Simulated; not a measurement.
# AlP2H+ (quartet): correlated methods under varied settings

Aim: run AlP2H+ (quartet) at one geometry under a spread of methods and options, and see what each costs and gives.

Program: an electronic-structure code, Gaussian basis. Level of theory: the settings change from run to run. These are calculated values, not measurements.

23 further runs of the same task are left out: 1 for a known fault of the program, 9 that didn't finish, 13 set aside as unsound or not needed.

### Step 1. The geometry

The geometry is a PBE0/def2-TZVP stationary point (not a proven minimum) of the parent state, kept for this charge and spin.

4 atoms, charge 1, spin multiplicity 4.

Atoms are counted from 1 here; the program's logs count them from 0.

Bond lengths: P1–Al2 2.241 Å, Al2–P3 2.191 Å, P3–H4 1.438 Å. Angles: P1–Al2–P3 179.9°, Al2–P3–H4 82.1°.

### Step 2. HF/cc-pVDZ

The input, in.yaml:

```yaml
crystal:
  periodic: [false, false, false]
  atoms:
    - {symbol: P, position_ang: [0.000007, -0.304246, 2.733079]}
    - {symbol: Al, position_ang: [-0.000015, -0.348696, 0.492088]}
    - {symbol: P, position_ang: [0.000008, -0.387284, -1.698244]}
    - {symbol: H, position_ang: [0.000000, 1.040227, -1.526924]}
basis:
  gaussian: {orbitals: cc-pVDZ, point_charges: [{charge: 1.00, position_ang: [4.119, -0.952, 0.933]}]}
total_charge: 1
magnetization: {spin_polarized: false, initial_magnetization: 3}
hamiltonian: {xc: hf}
output: {orbitals: {seedname: orbitals}}
```

Launch:

```console
> dft run in.yaml --threads 1 --pin off --events-out ev --progress --plain --max-ram 2393MiB
```

Log:

```text
Functional definition: HF
  name "HF"
  cite "Fock, Z. Phys. 61, 126 (1930) doi:10.1007/BF01340294"
  parent pbe
  exchange = exact_x
  correlation = 0
612 factors; integrals over basis functions are off by at most 9.8e-4 eV
mean field evaluation 1: about -25130.9967 eV, gradient 1.0e1 eV
mean field evaluation 2: about -25131.0303 eV, gradient 1.0e1 eV
mean field evaluation 4: about -25131.6635 eV, gradient 1.3e0 eV
mean field evaluation 8: about -25131.6764 eV, gradient 1.3e-3 eV
mean field evaluation 16: about -25122.9942 eV, gradient 1.9e1 eV
mean field evaluation 32: about -25131.2169 eV, gradient 2.4e0 eV
mean field evaluation 64: about -25129.6520 eV, gradient 7.1e-1 eV
mean field evaluation 96: about -25119.9639 eV, gradient 2.0e1 eV
mean field evaluation 128: about -25119.9604 eV, gradient 8.4e0 eV
mean field -25131.67637443 eV, -923.5720718984 hartree, gradient 2.8e-5 eV, S^2 3.750000; 0 other end points of the search recorded, 0 dependent functions left out
reference -25131.67637443 eV, -923.5720718984 hartree; 23, 20 occupied and 36, 39 virtual orbitals, 612 factors
Total energy: -25131.67637443 eV, -923.5720718984 hartree
```

Wall time 1.9 s (1 thread of Arm Neoverse V1, shared host).

### Step 3. CCSDT(Q) on ROHF/STO-3G

The input, in.yaml:

```yaml
crystal:
  periodic: [false, false, false]
  atoms:
    - {symbol: P, position_ang: [0.000007, -0.304246, 2.733079]}
    - {symbol: Al, position_ang: [-0.000015, -0.348696, 0.492088]}
    - {symbol: P, position_ang: [0.000008, -0.387284, -1.698244]}
    - {symbol: H, position_ang: [0.000000, 1.040227, -1.526924]}
basis:
  gaussian: {orbitals: STO-3G, point_charges: [{charge: -0.50, position_ang: [4.098, -0.113, -0.262]}]}
total_charge: 1
magnetization: {spin_polarized: false, initial_magnetization: 3}
hamiltonian: {pseudopotentials: {relativity: scalar}}
correlation: {method: ccsdt_q, electrons: valence}
scf: {lower_state_search: off}
```

Same command.

Log (excerpt; [...] marks lines left out):

```text
Functional definition: HF
  name "HF"
  cite "Fock, Z. Phys. 61, 126 (1930) doi:10.1007/BF01340294"
  parent pbe
[...]
475 factors; integrals over basis functions are off by at most 2.9e-8 eV
[...]
mean field -24895.99264243 eV, -914.9108544995 hartree, gradient 2.8e-6 eV, S^2 3.750000; 0 other end points of the search recorded, 0 dependent functions left out
15 core orbitals not correlated: weight in the atoms' cores, before any rotation towards them, 0.999 or more for the frozen orbitals, at most 0.000 for the correlated occupied ones
reference -24895.99264243 eV, -914.9108544995 hartree; 8, 5 occupied and 5, 8 virtual orbitals, 475 factors
second order -1.59301947 eV of doubles, -0.03909881 eV of singles
cycle   1  -2.03569243 eV  change   -4.0e-1 eV  update   7.9e-2
[...]
cycle  21  -2.41443216 eV  change   -5.0e-7 eV  update   4.1e-7
perturbative correction -0.00218665 eV, -0.0000803579 hartree
Total energy: -24898.40926125 eV, -914.9996636028 hartree
Relativity: scalar
Checks for a lower state left out: stability, starts, cluster_reference, orbital_swaps, neighbouring_geometries, increment
```

It took 0.99 s on 1 thread of Arm Neoverse V1, shared host.

From the report: correlation -2.4166 eV; T1 0.021; largest double amplitude 0.13.

### Step 4. NEVPT4(SD)(3,4)/STO-3G

The input, in.yaml:

```yaml
crystal:
  periodic: [false, false, false]
  atoms:
    - {symbol: P, position_ang: [0.000007, -0.304246, 2.733079]}
    - {symbol: Al, position_ang: [-0.000015, -0.348696, 0.492088]}
    - {symbol: P, position_ang: [0.000008, -0.387284, -1.698244]}
    - {symbol: H, position_ang: [0.000000, 1.040227, -1.526924]}
basis:
  gaussian: {orbitals: STO-3G}
total_charge: 1
magnetization: {spin_polarized: false, initial_magnetization: 3}
correlation: {method: fic_nevpt4_sd, electrons: all, active_space: {window: {electrons: 3, orbitals: 4}}}
scf: {lower_state_search: off}
```

Launched as before.

Log (excerpt; [...] marks lines left out):

```text
Functional definition: HF
  name "HF"
  cite "Fock, Z. Phys. 61, 126 (1930) doi:10.1007/BF01340294"
  parent pbe
[...]
295 factors; integrals over basis functions are off by at most 5.5e-5 eV
[...]
mean field -24850.86099310 eV, -913.2522969779 hartree, gradient 2.9e-6 eV, S^2 3.750000; 0 other end points of the search recorded, 0 dependent functions left out
reference -24850.86099310 eV, -913.2522969779 hartree; 23, 20 occupied and 5, 8 virtual orbitals, 295 factors
state -24850.86099310 eV, -913.2522969779 hartree
state -24850.86099310 eV, -913.2522969779 hartree; corrected -24853.37585210 eV, -913.3447163416 hartree
WARN: 1 active orbitals are nearly empty or full. The corrections depend on them more than the energy does, and are more stable in an active space without them
Total energy: -24853.37585210 eV, -913.3447163416 hartree
Checks for a lower state left out: stability, starts, cluster_reference, orbital_swaps, neighbouring_geometries, increment
```

Run time: 0.45 s. Hardware: 1 thread of Arm Neoverse V1, shared host.

From the report: 4 determinants; active occupations 1.00, 1.00, 1.00, 0.00. The report marks this result as in doubt.

### Step 5. BCCD(T) on ROHF/cc-pVDZ

Edit in.yaml of step 4 so:

```diff
@@ -8,6 +8,6 @@
 basis:
-  gaussian: {orbitals: STO-3G}
+  gaussian: {orbitals: cc-pVDZ, fitting: {mean_field: def2-universal-jkfit}}
 total_charge: 1
 magnetization: {spin_polarized: false, initial_magnetization: 3}
-correlation: {method: fic_nevpt4_sd, electrons: all, active_space: {window: {electrons: 3, orbitals: 4}}}
-scf: {lower_state_search: off}
+correlation: {method: bccd_t, electrons: outside_noble_gas}
+output: {forces: true}
```

Launched as before.

Log (excerpt; [...] marks lines left out):

```text
Functional definition: HF
  name "HF"
  cite "Fock, Z. Phys. 61, 126 (1930) doi:10.1007/BF01340294"
  parent pbe
[...]
402 factors; integrals over basis functions are off by at most 3.8e-1 eV
[...]
mean field -25134.90876629 eV, -923.6908601082 hartree, gradient 2.3e-6 eV, S^2 3.750000; 4 other end points of the search recorded, 0 dependent functions left out
[...]
determinant -25134.90876629 eV, -923.6908601082 hartree, with singles and doubles -25141.96652091 eV, -923.9502278063 hartree
determinant -25132.99940544 eV, -923.6206923912 hartree, with singles and doubles -25140.44446623 eV, -923.8942933287 hartree
determinant -25132.87528694 eV, -923.6161311205 hartree, with singles and doubles -25140.29994695 eV, -923.8889823432 hartree
determinant -25132.84834319 eV, -923.6151409557 hartree, with singles and doubles -25140.15190869 eV, -923.8835420374 hartree
15 core orbitals not correlated: weight in the atoms' cores, before any rotation towards them, 1.000 or more for the frozen orbitals, at most 0.000 for the correlated occupied ones
reference -25134.90876629 eV, -923.6908601082 hartree; 8, 5 occupied and 36, 39 virtual orbitals, 402 factors
second order -5.75449587 eV of doubles, -0.13404242 eV of singles
cycle   1  -7.05515591 eV  change    2.6e-3 eV  update   6.6e-3
[...]
cycle  13  -7.05285625 eV  change    6.1e-8 eV  update   7.6e-7
perturbative correction -0.25145615 eV, -0.0092408432 hartree
[...]
Total energy: -25142.21307870 eV, -923.9592886380 hartree
Atom 0 at     0.000007    -0.304246     2.733079 Å, force     0.000004     0.022061     1.313979 eV/Å
Atom 1 at    -0.000015    -0.348696     0.492088 Å, force    -0.000015    -0.050930     0.638453 eV/Å
Atom 2 at     0.000008    -0.387284    -1.698244 Å, force     0.000011    -0.234158    -1.880641 eV/Å
Atom 3 at     0.000000     1.040227    -1.526924 Å, force    -0.000000     0.263028    -0.071791 eV/Å
Dipole moment:    -0.000013     0.074954     0.011210 e Å
```

Run time: 11 s. Hardware: 1 thread of Arm Neoverse V1, shared host.

From the report: correlation -7.3043 eV; largest double amplitude 0.04.

### Step 6. CCSD(T) on ROHF/cc-pVDZ

Edit in.yaml of step 5 so:

```diff
@@ -8,6 +8,6 @@
 basis:
-  gaussian: {orbitals: cc-pVDZ, fitting: {mean_field: def2-universal-jkfit}}
+  gaussian: {orbitals: cc-pVDZ}
 total_charge: 1
 magnetization: {spin_polarized: false, initial_magnetization: 3}
-correlation: {method: bccd_t, electrons: outside_noble_gas}
-output: {forces: true}
+correlation: {method: ccsd_t, electrons: outside_noble_gas}
+accuracy: high
```

Same command.

Log (excerpt; [...] marks lines left out):

```text
Functional definition: HF
  name "HF"
  cite "Fock, Z. Phys. 61, 126 (1930) doi:10.1007/BF01340294"
  parent pbe
[...]
1219 factors; integrals over basis functions are off by at most 3.6e-9 eV
[...]
mean field -25134.90991440 eV, -923.6909023003 hartree, gradient 5.1e-8 eV, S^2 3.750000; 4 other end points of the search recorded, 0 dependent functions left out
[...]
determinant -25134.90991440 eV, -923.6909023003 hartree, with singles and doubles -25141.96768572 eV, -923.9502706124 hartree
determinant -25133.00046310 eV, -923.6207312595 hartree, with singles and doubles -25140.44563842 eV, -923.8943364060 hartree
determinant -25132.87640603 eV, -923.6161722460 hartree, with singles and doubles -25140.30109641 eV, -923.8890245851 hartree
determinant -25132.84945299 eV, -923.6151817401 hartree, with singles and doubles -25140.15314657 eV, -923.8835875285 hartree
15 core orbitals not correlated: weight in the atoms' cores, before any rotation towards them, 1.000 or more for the frozen orbitals, at most 0.000 for the correlated occupied ones
reference -25134.90991440 eV, -923.6909023003 hartree; 8, 5 occupied and 36, 39 virtual orbitals, 1219 factors
second order -5.75658358 eV of doubles, -0.13402382 eV of singles
cycle   1  -7.05777821 eV  change   -6.9e-6 eV  update   6.7e-4
[...]
cycle  21  -7.05794320 eV  change  -3.2e-10 eV  update  7.1e-10
perturbative correction -0.24604477 eV, -0.0090419784 hartree
Total energy: -25142.21390236 eV, -923.9593189072 hartree
```

Wall time 12 s (1 thread of Arm Neoverse V1, shared host).

From the report: correlation -7.3040 eV; T1 0.021; largest double amplitude 0.04.

### Step 7. The runs in one table

Where basis and cores are those of an earlier UCCSDT(Q)/cc-pVDZ run (-25142.2817 eV), and the state is the same kind, the miss against it is given. † marks a result that the program doubts.

| level | correlated | functions | energy (eV) | from UCCSDT(Q) (meV) | time |
| --- | --- | --- | --- | --- | --- |
| HF/cc-pVDZ (beside a point charge) |  | 59 | -25131.6764 |  | 1.9 s |
| CCSDT(Q) on ROHF/STO-3G (beside a point charge, relativity set) | valence | 28 | -24898.4093 |  | 0.99 s |
| NEVPT4(SD)(3,4)/STO-3G † | all | 28 | -24853.3759 |  | 0.45 s |
| BCCD(T) on ROHF/cc-pVDZ | outside noble gas | 59 | -25142.2131 | 68.6 | 11 s |
| CCSD(T) on ROHF/cc-pVDZ | outside noble gas | 59 | -25142.2139 | 67.8 | 12 s |

### Step 8. Outcome

```
quantity                             value
    runs                                 5
quickest  NEVPT4(SD)(3,4)/STO-3G †, 0.45 s
 slowest     CCSD(T) on ROHF/cc-pVDZ, 12 s
```

Total energies in different bases, with other cores or another treatment of relativity can't be set against each other. CCSD(T) on ROHF/cc-pVDZ took 27 times as long as NEVPT4(SD)(3,4)/STO-3G †; the jobs differ in more than the method. Among the correlated runs with a miss given, it spans +68 to +69 meV.
